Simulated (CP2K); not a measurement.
# C4H4 (1-buten-3-yne): revPBE-D3(BJ)/TZV2P-MOLOPT-PBE-GTH (core potential)

Aim: the energy change on altering one bond length of C4H4 (1-buten-3-yne) at revPBE-D3(BJ)/TZV2P-MOLOPT-PBE-GTH (core potential), from 2 runs. 

The results are computed with CP2K 2026.2.

1 further run of the same task is left out (set aside as unsound or not needed).

**The experiment to reproduce.**

From NIST CCCBDB, for the gas: dipole moment 0.22 D.

The runs below are set against these values where they give the same quantity.

## 1. Starting point

The species is C4H4 (8 atoms), meant as a singlet with charge 0. As SMILES, `C#CC=C`. The coordinates come from a PBE0-D4/def2-TZVP relaxation.

Bond lengths: C1–C2 1.203 Å, C2–C3 1.418 Å, C3–C4 1.332 Å, C1–H5 1.064 Å, C3–H6 1.087 Å, C4–H7 1.083 Å, C4–H8 1.083 Å. Angles: C1–C2–C3 178.4°, C2–C3–C4 124.2°, C2–C1–H5 179.5°, C2–C3–H6 116.0°, C4–C3–H6 119.8°, C3–C4–H7 120.7°, C3–C4–H8 121.4°, H7–C4–H8 117.8°.

## 2. The energy at revPBE-D3(BJ)/TZV2P-MOLOPT-PBE-GTH (core potential)

Input file molecule.xyz:

```xyz
8

C     -1.091410     1.580200    -0.894340
C     -0.344360     0.836000    -0.315100
C      0.557310    -0.009980     0.378930
C      0.447630    -1.336260     0.433930
H     -1.757270     2.231190    -1.409380
H      1.379720     0.485740     0.888310
H      1.169620    -1.929270     0.981270
H     -0.361240    -1.857610    -0.063610
```

Input file molecule.inp:

```
&global
  project molecule
  run_type ENERGY
  print_level MEDIUM
&end global

&force_eval
  method QS
  &dft
    basis_set_file_name BASIS_MOLOPT_UZH
    potential_file_name POTENTIAL_UZH
    charge 0
    multiplicity 1
    ! Quickstep
    &qs
      method GPW
      eps_default 1.0E-10
    &end qs
    &mgrid
      cutoff 400
      rel_cutoff 50
      ngrids 4
    &end mgrid
    ! isolated system
    &poisson
      periodic NONE
      poisson_solver MULTIPOLE
    &end poisson
    &scf
      scf_guess ATOMIC
      eps_scf 1.0E-06
      max_scf 150
      added_mos 5
      &diagonalization
        algorithm STANDARD
      &end diagonalization
      &mixing
        method PULAY_MIXING
        alpha 0.3
        nbuffer 4
      &end mixing
    &end scf
    &xc
      &xc_functional
        &pbe
          parametrization REVPBE
        &end pbe
      &end xc_functional
      &vdw_potential
        potential_type PAIR_POTENTIAL
        &pair_potential
          type DFTD3(BJ)
          parameter_file_name dftd3.dat
          reference_functional revPBE
          r_cutoff 15
        &end pair_potential
      &end vdw_potential
    &end xc
    &print
      &moments
        periodic F
        reference COM
        max_moment 1
      &end moments
      &mo ON
        energies T
        occupation_numbers T
        ndigits 6
        &each
          qs_scf 0
        &end each
        add_last NUMERIC
      &end mo
      &hirshfeld OFF
      &end hirshfeld
    &end print
  &end dft
  ! structure
  &subsys
    ! vacuum box
    &cell
      abc [angstrom] 10.1 11.2 9.4
      periodic NONE
    &end cell
    &topology
      coord_file_name molecule.xyz
      coord_file_format XYZ
      &center_coordinates
      &end center_coordinates
    &end topology
    &kind C
      basis_set TZV2P-MOLOPT-PBE-GTH-q4
      potential GTH-PBE-q4
    &end kind
    &kind H
      basis_set TZV2P-MOLOPT-PBE-GTH-q1
      potential GTH-PBE-q1
    &end kind
  &end subsys
&end force_eval
```

Started as:

```console
$ OMP_NUM_THREADS=1 cp2k.psmp molecule.inp > molecule.out
```

The program printed:

```text
CP2K| version string:                                       CP2K version 2026.2
 CP2K| Input file name                                              molecule.inp

 GLOBAL| Basis set file name                                    BASIS_MOLOPT_UZH
 GLOBAL| Potential file name                                       POTENTIAL_UZH
 GLOBAL| Coordinate file name                                       molecule.xyz
 GLOBAL| Method name                                                        CP2K
 GLOBAL| Project name                                                   molecule
 GLOBAL| Run type                                                         ENERGY
 GLOBAL| FFT library                                                       FFTW3
 GLOBAL| Diagonalization library                                       ScaLAPACK
 GLOBAL| Global print level                                               MEDIUM
 GLOBAL| Total number of message passing processes                             1
 GLOBAL| Number of threads for this process                                    1
 GLOBAL| CPU model name                                                  UNKNOWN

 CELL| Volume [angstrom^3]:                                          1063.328000
 CELL| Vector a [angstrom]:      10.100     0.000     0.000   |a| =    10.100000
 CELL| Vector b [angstrom]:       0.000    11.200     0.000   |b| =    11.200000
 CELL| Vector c [angstrom]:       0.000     0.000     9.400   |c| =     9.400000
 CELL| Angle (b,c), alpha [degree]:                                    90.000000
 CELL| Angle (a,c), beta  [degree]:                                    90.000000
 CELL| Angle (a,b), gamma [degree]:                                    90.000000
 CELL| Numerically orthorhombic:                                             YES
 CELL| Periodicity                                                          NONE

 GENERATE|  Preliminary Number of Bonds generated:                             0
 GENERATE|  Achieved consistency in connectivity generation.

 PW_GRID| Information for grid number                                          1
 PW_GRID| Cutoff [a.u.]                                                     25.4
 PW_GRID| spherical cutoff:                                                   NO
 PW_GRID|   Bounds   1              0      49                Points:          50
 PW_GRID|   Bounds   2              0      49                Points:          50
 PW_GRID|   Bounds   3              0      49                Points:          50
 PW_GRID| Volume element (a.u.^3)  0.5741E-01     Volume (a.u.^3)      7175.6931
 PW_GRID| Grid span                                                    HALFSPACE

 DFT| Spin restricted Kohn-Sham (RKS) calculation                            RKS
 DFT| Multiplicity                                                             1
 DFT| Number of spin states                                                    1
 DFT| Charge                                                                   0
 DFT| Self-interaction correction (SIC)                                       NO
 DFT| Cutoffs: density                                              1.000000E-10
 DFT|          gradient                                             1.000000E-10
 DFT|          tau                                                  1.000000E-10
 DFT|          cutoff_smoothing_range                               0.000000E+00
 DFT| XC density smoothing                                                  NONE
 DFT| XC derivatives                                                          PW

 FUNCTIONAL| PBE:

 vdW POTENTIAL|                                                   Pair Potential
 vdW POTENTIAL|          DFT-D3 (Version 3.1)
 vdW POTENTIAL|          Potential Form: S. Grimme et al, JCP 132: 154104 (2010)
 vdW POTENTIAL|          BJ Damping: S. Grimme et al, JCC 32: 1456 (2011)
 vdW POTENTIAL|          Cutoff Radius [Bohr]:                             28.35
 vdW POTENTIAL|          s6 Scaling Factor:                               1.0000
 vdW POTENTIAL|          a1 Damping Factor:                               0.5238
 vdW POTENTIAL|          s8 Scaling Factor:                               2.3550
 vdW POTENTIAL|          a2 Damping Factor:                               3.5016
 vdW POTENTIAL|          Cutoff for CN calculation:                   0.1000E-05

 QS| Method:                                                                 GPW
 QS| Density plane wave grid type                        NON-SPHERICAL FULLSPACE
 QS| Number of grid levels:                                                    4
 QS| Density cutoff [a.u.]:                                                200.0
 QS| Multi grid cutoff [a.u.]: 1) grid level                               200.0
 QS|                           2) grid level                                66.7
 QS|                           3) grid level                                22.2
 QS|                           4) grid level                                 7.4
 QS| Grid level progression factor:                                          3.0
 QS| Relative density cutoff [a.u.]:                                        25.0
 QS| Interaction thresholds: eps_pgf_orb:                                1.0E-05
 QS|                         eps_filter_matrix:                          0.0E+00
 QS|                         eps_core_charge:                            1.0E-12
 QS|                         eps_rho_gspace:                             1.0E-10
 QS|                         eps_rho_rspace:                             1.0E-10
 QS|                         eps_gvg_rspace:                             1.0E-05
 QS|                         eps_ppl:                                    1.0E-02
[... 146 lines left out ...]
                  Iteration          Convergence                     Energy [au]
[... 8 lines left out ...]
                                        Band Energy ::           -1.313808155897
[... 1 line left out ...]
                                   Potential Energy ::           -8.676665504931
[... 2 lines left out ...]
                                          XC Energy ::           -1.378447971455
[... 1 line left out ...]
                       Total Pseudopotential Energy ::          -11.723548360395
[... 1 line left out ...]
                    Nonlocal Pseudopotential Energy ::            0.664309474867
[... 27 lines left out ...]
 Energy components [Hartree]           Total Energy ::           -0.424114007691
[... 1 line left out ...]
                                     Kinetic Energy ::            0.462903625467
[... 2 lines left out ...]
                                        Core Energy ::           -0.479182004469
[... 1 line left out ...]
                                     Coulomb Energy ::            0.299515837225
[... 1 line left out ...]
                       Local Pseudopotential Energy ::           -0.960851778720
[... 21 lines left out ...]
  Step     Update method      Time    Convergence         Total energy    Change
[... 3 lines left out ...]
  Decoupling Energy:                                               0.0000038193
[... 3 lines left out ...]
  Decoupling Energy:                                               0.0000055589
[... 3 lines left out ...]
  Decoupling Energy:                                               0.0000096606
[... 3 lines left out ...]
  Decoupling Energy:                                               0.0000119247
[... 3 lines left out ...]
  Decoupling Energy:                                               0.0000135533
[... 3 lines left out ...]
  Decoupling Energy:                                               0.0000137599
[... 3 lines left out ...]
  Decoupling Energy:                                               0.0000139793
[... 3 lines left out ...]
  Decoupling Energy:                                               0.0000140625
[... 3 lines left out ...]
  Decoupling Energy:                                               0.0000140597
[... 3 lines left out ...]
  Decoupling Energy:                                               0.0000140616
[... 3 lines left out ...]
  Decoupling Energy:                                               0.0000140631
[... 3 lines left out ...]
  Decoupling Energy:                                               0.0000140634
[... 3 lines left out ...]
  Decoupling Energy:                                               0.0000140633
[... 3 lines left out ...]
  Decoupling Energy:                                               0.0000140634
[... 2 lines left out ...]
  *** SCF run converged in    28 steps ***

  Electronic density on regular grids:        -20.0000000000        0.0000000000
  Core density on regular grids:               19.9999999984       -0.0000000016
  Total charge density on r-space grids:       -0.0000000016
  Total charge density g-space grids:          -0.0000000016

  Overlap energy of the core charge distribution:               0.00001724809886
  Self energy of the core charge distribution:                -58.95207944829344
  Core Hamiltonian energy:                                     18.58034704010868
  Hartree energy:                                              23.63932190739690
  Exchange-correlation energy:                                 -8.33949095066595
  Dispersion energy:                                           -0.01270646593580

  Total energy:                                               -25.08459066929074

 MO| EIGENVALUES AND OCCUPATION NUMBERS
 MO|
 MO|  Index      Eigenvalue [a.u.]        Eigenvalue [eV]             Occupation
 MO|      1              -0.736511             -20.041483               2.000000
 MO|      2              -0.667149             -18.154034               2.000000
 MO|      3              -0.563198             -15.325409               2.000000
[... 11 lines of this table left out ...]
 MO|     15               0.089618               2.438643               0.000000
 MO| Sum:                                                              20.000000
 MO| E(Fermi):           -0.223271 a.u.         -6.075519 eV
 MO| Band gap:            0.156505 a.u.          4.258723 eV

 !-----------------------------------------------------------------------------!
                     Mulliken Population Analysis

 #  Atom  Element  Kind  Atomic population                           Net charge
       1     C        1          4.171765                             -0.171765
       2     C        1          3.958216                              0.041784
       3     C        1          3.861342                              0.138658
[... 4 lines of this table left out ...]
       8     H        2          1.005754                             -0.005754
 # Total charge                             20.000000                 -0.000000

 !-----------------------------------------------------------------------------!

 ELECTRIC/MAGNETIC MOMENTS
  Reference Point [Bohr]              9.72782927     10.72440467      9.12787302
  Charges
    Electronic=    -20.00000000    Core=    20.00000000    Total=    -0.00000000
  Dipoles are based on the traditional operator.
  Dipole moment [Debye]
    X=  0.2049700E+00 Y= -0.3176486E+00 Z=  0.1703841E+00  Total=      0.4146613

 ENERGY| Total FORCE_EVAL ( QS ) energy [hartree]            -25.084590669290744

 MEMORY| Estimated peak process memory [MiB]                                1186

 -------------------------------------------------------------------------------
 ----                             MULTIGRID INFO                            ----
 -------------------------------------------------------------------------------
 count for grid        1:          10740          cutoff [a.u.]          200.00
 count for grid        2:           7197          cutoff [a.u.]           66.67
 count for grid        3:           3690          cutoff [a.u.]           22.22
 count for grid        4:           1966          cutoff [a.u.]            7.41
 total gridlevel count  :          23593

 -------------------------------------------------------------------------------
 -                                                                             -
 -                                T I M I N G                                  -
 -                                                                             -
 -------------------------------------------------------------------------------
 SUBROUTINE                       CALLS  ASD         SELF TIME        TOTAL TIME
                                MAXIMUM       AVERAGE  MAXIMUM  AVERAGE  MAXIMUM
 CP2K                                 1  1.0    0.113    0.113   36.623   36.623
 qs_energies                          1  2.0    0.000    0.000   36.036   36.036
 scf_env_do_scf                       1  3.0    0.000    0.000   35.563   35.563
 scf_env_do_scf_inner_loop           28  4.0    0.002    0.002   35.563   35.563
 qs_ks_update_qs_env                 28  5.0    0.000    0.000   28.447   28.447
 rebuild_ks_matrix                   28  6.0    0.000    0.000   28.445   28.445
 qs_ks_build_kohn_sham_matrix        28  7.0    0.003    0.003   28.445   28.445
 qs_vxc_create                       28  8.0    0.001    0.001   21.804   21.804
 xc_vxc_pw_create                    28  9.0    0.264    0.264   21.803   21.803
 fft_wrap_pw1pw2                    509 10.1    0.008    0.008   18.470   18.470
 fft_wrap_pw1pw2_200                338 11.4    0.121    0.121   17.864   17.864
 xc_rho_set_and_dset_create          28 10.0    0.176    0.176   13.710   13.710
 fft3d_s                            510 12.1   11.183   11.183   11.191   11.191
 xc_pw_derive                       168 11.0    0.002    0.002   10.220   10.220
 xc_functional_eval                  28 11.0    0.000    0.000    9.661    9.661
 -------------------------------------------------------------------------------

 -------------------------------------------------------------------------------
```

Run time: 37 s. Hardware: 1 thread of Arm Neoverse V2, shared host; peak memory 1.2 GiB.

[end of part 1 of 2]
